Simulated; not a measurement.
# CHAl (triplet): trial inputs and their diagnosis at scale of all distances = 1.280

1 input is run for CHAl (triplet) as typed; the log has to tell whether the result can be used and what must change.

The runs use an electronic-structure code, Gaussian basis; the settings change from run to run.

17 further runs of the same task are left out: 17 that didn't finish.

## (1) The system

The geometry derives from a PBE0/def2-TZVP stationary point (not a proven minimum). All distances are scaled together.

3 atoms, charge 0, spin multiplicity 3.

Atoms are counted from 1 here; the program's logs count them from 0.

No contacts short enough for the rule that draws bonds.

## (2) Try 1

The input, in.yaml:

```yaml
crystal:
  periodic: [false, false, false]
  atoms:
    - {symbol: Al, position_ang: [0.000000, 0.000000, 0.134528]}
    - {symbol: C, position_ang: [0.000000, 0.000000, -2.318208]}
    - {symbol: H, position_ang: [0.000000, 0.000000, 2.183680]}
basis:
  gaussian: {orbitals: 6-31G}
magnetization: {spin_polarized: false, initial_magnetization: 2}
hamiltonian: {pseudopotentials: {relativity: scalar}}
correlation: {method: mp2, frozen_orbitals: {Al: 20}}
scf: {lower_state_search: full}
```

On the command line:

```sh
$ dft run in.yaml --threads 1 --pin off --events-out ev --progress --plain --max-ram 2393MiB
```

The program printed:

```text
Functional definition: HF
  name "HF"
  cite "Fock, Z. Phys. 61, 126 (1930) doi:10.1007/BF01340294"
  parent pbe
  exchange = exact_x
  correlation = 0
Error: "frozen_orbitals" has no count for C
```

It took 0.28 s on 1 thread of Intel Xeon at 2.50GHz, shared host.

Diagnosis: The run was refused. The frozen-orbital counts are incomplete or too large. Cure: leave frozen_orbitals out, or give each element a count that its core has.

## (3) How the runs ended

```
try              level    ended                                                  cause    time
  1  MP2 on ROHF/6-31G  refused  the frozen-orbital counts are incomplete or too large  0.28 s
```

1 refused.
